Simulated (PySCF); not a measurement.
**NOF (nitrosyl fluoride): wB97X-V/ccECP-aug-cc-pVDZ (core potential, nlc grid 1)**

What is the vertical singlet–triplet gap of NOF (nitrosyl fluoride) at wB97X-V/ccECP-aug-cc-pVDZ (core potential, nlc grid 1)? The job is set up through a Python script.

The results are computed with PySCF 2.14.0.

6 further runs of the same task are left out: 6 that didn't finish.

## (1) Starting point

The species is NOF (3 atoms), meant as a singlet with charge 0. SMILES: `O=NF`. Geometry: relaxed at PBE0-D4/def2-TZVP.

Bond lengths: O1–N2 1.127 Å, N2–F3 1.483 Å. Angles: O1–N2–F3 110.4°.

## (2) A single-point energy at wB97X-V/ccECP-aug-cc-pVDZ (core potential, nlc grid 1)

File run.py:

```python
from pyscf import gto, dft

molecule = gto.Mole()
molecule.atom = 'O 0.868350 0.242970 0.504740; N 0.148930 -0.482540 0.029910; F -1.017290 0.239580 -0.534650'
molecule.verbose = 3
molecule.basis = 'ccecp-aug-cc-pvdz'
molecule.max_memory = 1860
molecule.ecp = 'ccecp'
molecule.build()

calc0 = dft.RKS(molecule)
calc0.xc = 'wb97x-v'
calc0.nlcgrids.level = 1
calc0.conv_tol = 1e-10
calc0.grids.level = 4
calc0.kernel()
if not calc0.converged:
    calc0 = calc0.newton().run(calc0.mo_coeff, calc0.mo_occ)

energy = calc0.e_tot
print('Final energy', energy)
```

Started as:

```bash
$ OMP_NUM_THREADS=1 python run.py
```

What it wrote:

```text
converged SCF energy = -50.1526068887618
Final energy -50.152606888761824
```

Wall time 28 s (1 thread of Arm Neoverse V1, shared host); peak memory 0.31 GiB.

## (3) The triplet, same level

File run.py:

```python
from pyscf import gto, dft

system = gto.M(
    atom='''
O        0.868350       0.242970       0.504740
N        0.148930      -0.482540       0.029910
F       -1.017290       0.239580      -0.534650
''',
    spin=2,
    basis='ccecp-aug-cc-pvdz',
    ecp='ccecp',
    max_memory=1860,
    verbose=4,
)

calc0 = dft.UKS(system, xc='wb97x-v')
calc0.nlcgrids.level = 1
calc0.conv_tol = 1e-10
calc0.grids.level = 4
calc0.kernel()
if not calc0.converged:
    calc0 = calc0.newton().run(calc0.mo_coeff, calc0.mo_occ)

energy = calc0.e_tot
print(f'total energy: {energy:.8f} hartree')
```

Started as:

```bash
$ OMP_NUM_THREADS=1 python run.py
```

What it wrote:

```text
PySCF version 2.14.0

[INPUT] num. atoms = 3
[INPUT] num. electrons = 18
[INPUT] charge = 0
[INPUT] spin (= nelec alpha-beta = 2S) = 2
[INPUT] symmetry False subgroup None
[INPUT] Mole.unit = angstrom
[INPUT] Symbol           X                Y                Z      unit          X                Y                Z       unit  Magmom
[INPUT]  1 O      0.868350000000   0.242970000000   0.504740000000 AA    1.640943680266   0.459146756486   0.953820364113 Bohr   0.0
[INPUT]  2 N      0.148930000000  -0.482540000000   0.029910000000 AA    0.281436911731  -0.911868444148   0.056521708386 Bohr   0.0
[INPUT]  3 F     -1.017290000000   0.239580000000  -0.534650000000 AA   -1.922399489259   0.452740584923  -1.010342072499 Bohr   0.0

nuclear repulsion = 36.8990747740069
number of shells = 24
number of NR pGTOs = 166
number of NR cGTOs = 66
basis = ccecp-aug-cc-pvdz
ecp = ccecp

******** <class 'pyscf.dft.uks.UKS'> ********
method = UKS
initial guess = minao
damping factor = 0
level_shift factor = 0
DIIS = <class 'pyscf.scf.diis.CDIIS'>
diis_start_cycle = 1
diis_space = 8
diis_damp = 0
SCF conv_tol = 1e-10
SCF conv_tol_grad = None
SCF max_cycles = 50
direct_scf = True
direct_scf_tol = 1e-13
number electrons alpha = 10  beta = 8
XC library pyscf.dft.libxc version 7.0.0
    S. Lehtola, C. Steigemann, M. J.T. Oliveira, and M. A.L. Marques.,  SoftwareX 7, 1–5 (2018)
XC functionals = wb97x-v
    N. Mardirossian and M. Head-Gordon.,  Phys. Chem. Chem. Phys. 16, 9904-9924 (2014)
radial grids:
    Treutler-Ahlrichs [JCP 102, 346 (1995); DOI:10.1063/1.469408] (M4) radial grids

becke partition: Becke, JCP 88, 2547 (1988); DOI:10.1063/1.454033
pruning grids: <function nwchem_prune>
grids dens level: 4
symmetrized grids: False
atomic radii adjust function: <function treutler_atomic_radii_adjust>
** Following is NLC and NLC Grids **
NLC functional = wb97x-v
radial grids:
    Treutler-Ahlrichs [JCP 102, 346 (1995); DOI:10.1063/1.469408] (M4) radial grids

becke partition: Becke, JCP 88, 2547 (1988); DOI:10.1063/1.454033
pruning grids: <function nwchem_prune>
grids dens level: 1
symmetrized grids: False
atomic radii adjust function: <function treutler_atomic_radii_adjust>
small_rho_cutoff = 0
Set gradient conv threshold to 1e-05
tot grids = 84976
tot grids = 15600
init E= -50.0460921138398
[... the frontier-level lines of each cycle are left out ...]


cycle= 1 E= -49.9489463043955  delta_E= 0.0971  |g|= 0.48  |ddm|= 2.31
cycle= 2 E= -49.8994263145439  delta_E= 0.0495  |g|= 0.643  |ddm|=  1.1
cycle= 3 E= -50.0422415190233  delta_E= -0.143  |g|= 0.044  |ddm|= 0.643
cycle= 4 E= -50.0433105635364  delta_E= -0.00107  |g|= 0.0293  |ddm|= 0.084
cycle= 5 E= -50.0438152667956  delta_E= -0.000505  |g|= 0.0143  |ddm|= 0.0479
cycle= 6 E= -50.044026916677  delta_E= -0.000212  |g|= 0.00632  |ddm|= 0.0279
cycle= 7 E= -50.0441447290846  delta_E= -0.000118  |g|= 0.00301  |ddm|= 0.0295
cycle= 8 E= -50.0441791300888  delta_E= -3.44e-05  |g|= 0.00131  |ddm|= 0.0186
cycle= 9 E= -50.0441874807611  delta_E= -8.35e-06  |g|= 0.000594  |ddm|= 0.00967
cycle= 10 E= -50.0441895863102  delta_E= -2.11e-06  |g|= 0.000289  |ddm|= 0.00488
cycle= 11 E= -50.0441900815006  delta_E= -4.95e-07  |g|= 9.48e-05  |ddm|= 0.0028
cycle= 12 E= -50.0441901206697  delta_E= -3.92e-08  |g|= 4.44e-05  |ddm|= 0.000859
cycle= 13 E= -50.0441901231582  delta_E= -2.49e-09  |g|= 3.38e-05  |ddm|= 0.000194
cycle= 14 E= -50.0441901244183  delta_E= -1.26e-09  |g|= 1.09e-05  |ddm|= 0.000153
cycle= 15 E= -50.044190124555  delta_E= -1.37e-10  |g|= 7.13e-06  |ddm|= 2.95e-05
cycle= 16 E= -50.0441901246096  delta_E= -5.46e-11  |g|= 1.8e-06  |ddm|= 2.09e-05
Extra cycle  E= -50.044190124615  delta_E= -5.34e-12  |g|= 1.06e-06  |ddm|= 4.34e-06
converged SCF energy = -50.044190124615  <S^2> = 2.0146974  2S+1 = 3.0097823
total energy: -50.04419012 hartree
```

Run time: 39 s. Hardware: 1 thread of Arm Neoverse V1, shared host; peak memory 0.32 GiB.

## (4) What came out

At wB97X-V/ccECP-aug-cc-pVDZ (core potential, nlc grid 1):

| quantity | value |
| --- | --- |
| singlet: total energy | -50.15261 Eh |
| singlet: dipole moment | 1.47 D |
| singlet: HOMO energy | -12.37 eV |
| singlet: LUMO energy | -0.89 eV |
| singlet: HOMO–LUMO gap | 11.48 eV |
| triplet: total energy | -50.04419 Eh |
| triplet: dipole moment | 0.55 D |
| triplet: HOMO energy (highest over α and β) | -9.38 eV |
| triplet: LUMO energy (lowest over α and β) | -3.79 eV |
| triplet: ⟨S²⟩ | 2.015 |
| vertical energy of the triplet above the singlet | 2.950 eV |

In words: At this shape the triplet lies 2.95 eV (68 kcal/mol) above the singlet. Mulliken charges (singlet) run from -0.24 on F3 to +0.19 on N2; in a basis this large or diffuse they mean little. Mulliken charges (triplet) run from -0.16 on F3 to +0.12 on N2; in a basis this large or diffuse they mean little.
